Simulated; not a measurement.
Rock-salt NaBr was calculated with PBE-D4 (PAW).

Settings: plane-wave cutoff 520 eV, 10×10×10 k mesh, Fermi–Dirac smearing 0.01 eV, scalar-relativistic PAW data made under PBE.

The direct gap at Γ against volume; x = 100 ln(V/26.394 Å³). One gap is withheld.

```json
[
 {"V (Å³/atom)": "24.810", "x": "-6.19", "gap (eV)": "4.376"},
 {"V (Å³/atom)": "25.338", "x": "-4.08", "gap (eV)": "4.308"},
 {"V (Å³/atom)": "25.866", "x": "-2.02", "gap (eV)": "4.244"},
 {"V (Å³/atom)": "26.394", "x": "0.00", "gap (eV)": "4.183"},
 {"V (Å³/atom)": "26.922", "x": "1.98", "gap (eV)": "4.125"},
 {"V (Å³/atom)": "27.450", "x": "3.92", "gap (eV)": "4.070"},
 {"V (Å³/atom)": "27.978", "x": "5.83", "gap (eV)": "?"}
]
```

**Question.** Fit a straight line to the rows shown, give the volume deformation potential and predict the withheld gap.

**Answer.** Means of the 6 rows: x̄ = -1.065, ȳ = 4.2177 eV. Σ(x − x̄)(y − ȳ) = -2.1642 and Σ(x − x̄)² = 71.524, so the slope is -0.0303 eV per unit of x, and dE_g/d ln V = -3.0 eV. At x = 5.83: 4.2177 + (-0.0303) × (5.83 − (-1.065)) = 4.009 eV. The run gives 4.017 eV, 0.008 eV above the line, as the curve bends the same way over all rows.

Measured, for comparison: band gap 7.1 eV (temperature not stated, not corrected to a static lattice; as tabulated in Aguado et al. (1998), arXiv:cond-mat/9809176).

Spin–orbit coupling is not included.
